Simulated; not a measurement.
# The cluster Li2H3 (doublet): one molecule under many settings

Aim: run the cluster Li2H3 (doublet) under a spread of inputs, and see what each costs and gives.

Method: the settings change from run to run; program: unnamed code, Gaussian basis.

1 further run of the same task is left out (set aside as unsound or not needed). Runs told in other sessions of the task aren't counted.

### 1 The geometry

The structure was relaxed beforehand with PBE0-D4 in a triple-zeta def2 set.

5 atoms, charge 0, spin multiplicity 2.

Atoms are counted from 1 here; the program's logs count them from 0.

Bond lengths: Li1–Li2 2.570 Å, Li1–H5 1.702 Å, Li2–H5 1.689 Å. Angles: Li2–Li1–H5 40.5°, Li1–Li2–H5 40.9°, Li1–H5–Li2 98.6°.

As a file:

| atom | x (Å) | y (Å) | z (Å) |
| --- | --- | --- | --- |
| Li1 | -1.8944 | -0.6046 | -1.5177 |
| Li2 | -0.3961 | -0.3718 | 0.5572 |
| H3 | 1.3626 | 0.3053 | 1.3673 |
| H4 | 1.3560 | 0.5453 | 0.6499 |
| H5 | -0.4281 | 0.1259 | -1.0568 |

### 2 B97/STO-3G

This run has multiplicity 4.

in.yaml reads:

```yaml
crystal:
  periodic: [false, false, false]
  atoms:
    - {symbol: Li, position_ang: [-1.894421, -0.604612, -1.517684]}
    - {symbol: Li, position_ang: [-0.396088, -0.371778, 0.557242]}
    - {symbol: H, position_ang: [1.362648, 0.305259, 1.367289]}
    - {symbol: H, position_ang: [1.355987, 0.545276, 0.649903]}
    - {symbol: H, position_ang: [-0.428126, 0.125854, -1.056750]}
basis:
  gaussian: {orbitals: STO-3G}
magnetization: {spin_polarized: true, initial_magnetization: 3}
hamiltonian: {xc: {name: B97}}
```

Run with:

```sh
> dft run in.yaml --threads 4 --pin off --events-out ev --progress --plain --max-ram 3916MiB
```

Output:

```text
Functional definition: B97
  name "B97"
  cite "Becke, J. Chem. Phys. 107, 8554 (1997) doi:10.1063/1.475007"
  parameter cx = 0.1943
  parameter cx0 = 0.8094
  parameter cx1 = 0.5073
  parameter cx2 = 0.7481
  parameter css0 = 0.1737
  parameter css1 = 2.3487
  parameter css2 = -2.4868
  parameter cos0 = 0.9454
  parameter cos1 = 0.7471
  parameter cos2 = -4.5961
  exchange = spin_sum(e_x_unif_s*poly(b97_u_x, cx0, cx1, cx2)) + cx*exact_x
  correlation = spin_sum(e_c_pw_same_spin*poly(b97_u_same, css0, css1, css2))
      + integral(e_c_pw_opposite_spin*poly(b97_u_opposite, cos0, cos1, cos2))
152 factors; integrals over basis functions are off by at most 1.4e-3 eV
mean field evaluation 1: about -443.3514 eV, gradient 5.5e0 eV
mean field evaluation 2: about -443.8919 eV, gradient 1.0e0 eV
mean field evaluation 4: about -443.9363 eV, gradient 4.1e-1 eV
mean field evaluation 8: about -444.0030 eV, gradient 4.4e-1 eV
mean field evaluation 16: about -444.1481 eV, gradient 6.6e-2 eV
mean field evaluation 32: about -444.1461 eV, gradient 2.4e-1 eV
mean field -444.14913623 eV, -16.3221797013 hartree, gradient 8.5e-6 eV, S^2 3.750062; 7 other end points of the search recorded, 0 dependent functions left out
reference -444.14919293 eV, -16.3221817851 hartree; 6, 3 occupied and 7, 10 virtual orbitals, 152 factors
Total energy: -444.14919293 eV, -16.3221817851 hartree
```

Run time: 1.9 s. Hardware: 4 threads of Arm Neoverse V1, shared host.

⟨S²⟩ 3.750.

### 3 CAM-B3LYP/6-31G*

This run has charge +1, multiplicity 1, atoms shaken by 0.08 Å, density fitting with def2-universal-jkfit.

in.yaml reads:

```yaml
crystal:
  periodic: [false, false, false]
  atoms:
    - {symbol: Li, position_ang: [-1.987950, -0.704665, -1.473042]}
    - {symbol: Li, position_ang: [-0.317021, -0.322839, 0.695003]}
    - {symbol: H, position_ang: [1.274943, 0.430584, 1.416222]}
    - {symbol: H, position_ang: [1.366791, 0.651839, 0.605777]}
    - {symbol: H, position_ang: [-0.362440, 0.052336, -1.099827]}
basis:
  gaussian: {orbitals: "6-31G*", fitting: {mean_field: def2-universal-jkfit}}
total_charge: 1
hamiltonian: {xc: {name: CAM-B3LYP}}
scf: {omitted_lower_state_checks: [starts]}
```

Launched as before.

Output:

```text
Functional definition: CAM-B3LYP
  name "CAM-B3LYP"
  cite "Yanai, Tew & Handy, Chem. Phys. Lett. 393, 51 (2004) doi:10.1016/j.cplett.2004.06.011"
  cite "Iikura, Tsuneda, Yanai & Hirao, J. Chem. Phys. 115, 3540 (2001) doi:10.1063/1.1383587"
  cite "Becke, Phys. Rev. A 38, 3098 (1988) doi:10.1103/PhysRevA.38.3098"
  cite "Lee, Yang & Parr, Phys. Rev. B 37, 785 (1988) doi:10.1103/PhysRevB.37.785"
  cite "Vosko, Wilk & Nusair, Can. J. Phys. 58, 1200 (1980) doi:10.1139/p80-159"
  parameter alpha = 0.19
  parameter beta = 0.46
  parameter omega = 0.33/bohr
  parameter ac = 0.81
  # Exact exchange under (alpha + beta erf(omega r))/r, Becke's under what is left of 1/r.
  exchange = (1 - alpha - beta)*b88_x + beta*b88_x_sr(omega) + alpha*exact_x + beta*exact_x_lr(omega)
  correlation = (1 - ac)*vwn5_c + ac*lyp_c
these checks for a lower state are left out or cut short: starts
156 factors; integrals over basis functions are off by at most 2.4e-1 eV
156 factors; integrals over basis functions are off by at most 2.5e-3 eV
mean field evaluation 1: about -449.7514 eV, gradient 1.3e1 eV
mean field evaluation 2: about -450.5142 eV, gradient 2.9e0 eV
mean field evaluation 4: about -450.5541 eV, gradient 2.0e-1 eV
mean field evaluation 8: about -450.5548 eV, gradient 1.3e-3 eV
mean field -450.55481709 eV, -16.5575841310 hartree, gradient 9.4e-6 eV, S^2 0.000000; 0 other end points of the search recorded, 0 dependent functions left out
reference -450.55499444 eV, -16.5575906485 hartree; 4, 4 occupied and 32, 32 virtual orbitals, 156 factors
Total energy: -450.55499444 eV, -16.5575906485 hartree
Checks for a lower state left out: starts
```

Wall time 0.3 s (4 threads of Arm Neoverse V1, shared host).

### 4 CCSDT/6-31G

Set apart from the defaults: the search for lower states set to light.

in.yaml reads:

```yaml
crystal:
  periodic: [false, false, false]
  atoms:
    - {symbol: Li, position_ang: [-1.894421, -0.604612, -1.517684]}
    - {symbol: Li, position_ang: [-0.396088, -0.371778, 0.557242]}
    - {symbol: H, position_ang: [1.362648, 0.305259, 1.367289]}
    - {symbol: H, position_ang: [1.355987, 0.545276, 0.649903]}
    - {symbol: H, position_ang: [-0.428126, 0.125854, -1.056750]}
basis:
  gaussian: {orbitals: 6-31G}
magnetization: {spin_polarized: true, initial_magnetization: 1}
hamiltonian: {xc: {name: HF}}
correlation: {method: ccsdt}
scf: {lower_state_search: light}
```

Same command.

Output:

```text
Functional definition: HF
  name "HF"
  cite "Fock, Z. Phys. 61, 126 (1930) doi:10.1007/BF01340294"
  parent pbe
  exchange = exact_x
  correlation = 0
516 factors; integrals over basis functions are off by at most 2.2e-7 eV
mean field evaluation 1: about -450.1175 eV, gradient 5.8e0 eV
mean field evaluation 2: about -450.1472 eV, gradient 5.9e0 eV
mean field evaluation 4: about -450.7300 eV, gradient 6.5e-1 eV
mean field evaluation 8: about -450.7614 eV, gradient 8.2e-3 eV
mean field evaluation 16: about -450.6866 eV, gradient 6.4e-1 eV
mean field evaluation 32: about -449.5984 eV, gradient 6.0e-2 eV
mean field evaluation 64: about -448.4215 eV, gradient 9.4e-1 eV
mean field evaluation 96: about -447.8288 eV, gradient 3.7e-3 eV
mean field -450.76134574 eV, -16.5651739190 hartree, gradient 2.3e-6 eV, S^2 0.750544; 5 other end points of the search recorded, 0 dependent functions left out
determinant -450.76134574 eV, -16.5651739190 hartree, with singles and doubles -451.99010446 eV, -16.6103299691 hartree
determinant -449.59890510 eV, -16.5224550133 hartree, with singles and doubles -450.90640338 eV, -16.5705046888 hartree
determinant -449.45425864 eV, -16.5171393540 hartree, with singles and doubles -450.77804000 eV, -16.5657874215 hartree
determinant -448.45126545 eV, -16.4802800341 hartree, with singles and doubles -449.77492709 eV, -16.5289237022 hartree
reference -450.76134574 eV, -16.5651739190 hartree; 5, 4 occupied and 19, 20 virtual orbitals, 516 factors
second order -0.86773687 eV of doubles, -0.00000000 eV of singles
cycle   1  -1.10564509 eV  change   -2.4e-1 eV  update   4.3e-2
cycle   2  -1.23974473 eV  change   -1.3e-1 eV  update   2.0e-2
cycle   3  -1.24437925 eV  change   -4.6e-3 eV  update   7.0e-3
cycle   4  -1.24508661 eV  change   -7.1e-4 eV  update   2.9e-3
cycle   5  -1.24524252 eV  change   -1.6e-4 eV  update   1.3e-3
cycle   6  -1.24526058 eV  change   -1.8e-5 eV  update   5.2e-4
cycle   7  -1.24540140 eV  change   -1.4e-4 eV  update   2.1e-4
cycle   8  -1.24542662 eV  change   -2.5e-5 eV  update   9.6e-5
cycle   9  -1.24539706 eV  change    3.0e-5 eV  update   5.4e-5
cycle  10  -1.24540487 eV  change   -7.8e-6 eV  update   3.4e-5
cycle  11  -1.24540489 eV  change   -1.6e-8 eV  update   2.0e-5
cycle  12  -1.24541102 eV  change   -6.1e-6 eV  update   9.7e-6
cycle  13  -1.24540909 eV  change    1.9e-6 eV  update   4.3e-6
cycle  14  -1.24540564 eV  change    3.4e-6 eV  update   2.0e-6
cycle  15  -1.24540528 eV  change    3.6e-7 eV  update   7.1e-7
Total energy: -452.00675102 eV, -16.6109417188 hartree
```

It took 1.1 s on 4 threads of Arm Neoverse V1, shared host.

⟨S²⟩ 0.751, T1 0.010.

### 5 All runs side by side

| level | charge | multiplicity | geometry | functions | energy (eV) | time |
| --- | --- | --- | --- | --- | --- | --- |
| B97/STO-3G | 0 | 4 | relaxed | 13 | -444.149 | 1.9 s |
| CAM-B3LYP/6-31G* | 1 | 1 | shaken | 36 | -450.555 | 0.3 s |
| CCSDT/6-31G | 0 | 2 | relaxed | 24 | -452.007 | 1.1 s |

### 6 What came out

| quantity | value |
| --- | --- |
| runs | 3 |
| quickest | CAM-B3LYP/6-31G*, 0.3 s |
| slowest | B97/STO-3G, 1.9 s |

**Reading.** The runs differ in state or geometry as well as level, so their energies can't be set against each other. B97/STO-3G took 6 times as long as CAM-B3LYP/6-31G*. The jobs differ in tasks and options as well as level.
